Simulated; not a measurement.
With plane-wave PAW PBE, Os in the hcp (Mg type) structure (P6_3/mmc) relaxes to a = 2.754 Å, c = 4.347 Å. Os has 12 nearest neighbours from 2.69 Å (anticuboctahedral).

Electronic character: metallic (no gap).

Measured, for comparison: V (Å³/atom) 13.85 [static lattice; 0 K; as given in K. Lejaeghere, V. Van Speybroeck, G. Van Oost et al., Critical reviews in solid state and materials sciences (2013), arXiv:1204.2733] against 14.28. The calculation is for a static lattice.

Symmetry was held in the PBE relaxation. No spin polarisation was allowed. Axis ratios of metals converge slowly with the k-mesh, so a and c are less sure than the volume. Scalar-relativistic: spin–orbit coupling is off unless named, which matters more the heavier the elements.

Potentials: the later of the program's two PAW sets.
